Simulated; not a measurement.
# Si²⁺ in [Ne] 3s2: an all-electron calculation

What are the levels of the silicon ion Si2+, how large are its shells, and how does its energy divide?

The numbers are computed with a radial shooting solver on a logarithmic mesh, Libxc functionals (scalar-relativistic Kohn-Sham, LDA (Slater exchange, Perdew-Wang correlation), spin-unpolarised, spherical densities, point nucleus), except any that are marked as measured or tabulated.

## 1. The system

```
element       : silicon (Z = 14)
charge        : +2
electrons     : 12
configuration : [Ne] 3s2
```

Outer shells as boxes (Hund's rule):

Si²⁺
```
[Ne] core
3s [↑↓]
```

## 2. The run

The run's settings:

```text
Z 14
configuration [Ne] 3s2 3p0 4s0 3d0 4f0
relativity scalar-relativistic
functional lda,pw
spin unpolarised
nucleus point
c 137.035999084
```

The run is started by

```
python run_ks.py task.json out
```

The same process makes all the runs of this session.

**Question.** What will this run give?

**Answer**, as computed:

```
                        quantity                value
                    total energy   -287.94216 hartree
exchange-correlation share of it               6.63 %
                            −T/E               1.0016
          highest occupied level       3s, -28.659 eV
    most extended occupied level  3s, <r> = 1.95 bohr
 radius at density 0.001 e/bohr³            3.43 bohr
    maxima of the radial density                    2
         ionisation energy, NIST     33.493 (exp.) eV
```

3 principal shells are occupied and 2 maxima appear in the radial density; where shells overlap, one shows as a shoulder or not at all. The top level binds by 28.659 eV, 86 % of the NIST ionisation energy of 33.493 eV; the potential of a semilocal functional falls off too fast, so its top eigenvalue is too shallow. 

**Sources of the measured values.**

From NIST: ionisation energy of Si²⁺ 33.493 eV.

The run behind this needed 0.08 s of wall time on one thread (processor not recorded).
